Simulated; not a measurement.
With r²SCAN (plane waves, PAW), KBr in the rock salt structure (Fm-3m) relaxes to a = 6.609 Å. K has 6 nearest neighbours from 3.30 Å (octahedral); Br has 6 nearest neighbours from 3.30 Å (octahedral). Against the elements it lies at -1.99 eV/atom, with no fitted shifts.

The Kohn–Sham gap is 5.07 eV (direct). The valence maximum lies at Γ and the conduction minimum at Γ. The screened hybrid HSE06 puts the gap at 5.59 eV. Gap from r²SCAN with spin–orbit coupling: 4.91 eV. Electrons at the band edge weigh 0.39 mₑ (isotropic).

The bulk modulus is 15.9 GPa. The relaxed-ion elastic constants in GPa are C11 = 38.7, C12 = 4.6, C44 = 5.3. The elastic constants imply a Debye temperature near 178 K. Perturbation theory gives ε∞ = 2.44. Letting the ions move raises it to ε0 = 4.81. Born charges are K +1.11, Br -1.11 e. The phonon dispersion is stable (no imaginary branch). Without the LO–TO term the highest mode at Γ lies at 3.47 THz. Bader charges are K +0.84, Br -0.84 e.

Measured, for comparison: gap (eV) 7.40 [temperature not stated; as given in arXiv:cond-mat/9809176] against 5.07 (4.91 with spin–orbit coupling); HSE06 5.59; a (Å) 6.541 [0 K or low temperature; as given in Klaus Doll, Hermann Stoll, Physical review. B, Condensed matter (1998), arXiv:cond-mat/9801031] against 6.609; B₀ (GPa) 17.9 [0 K or low temperature; 0 K; as given in Klaus Doll, Hermann Stoll, Physical review. B, Condensed matter (1998), arXiv:cond-mat/9801031] against 15.9. The calculation is for a static lattice.

The r²SCAN relaxation kept the symmetry of its start. The references are the lowest solids computed at this level, not always the standard phases. Scalar-relativistic: spin–orbit coupling is off unless named, which matters more the heavier the elements.

Potentials: the later of the program's two PAW sets.
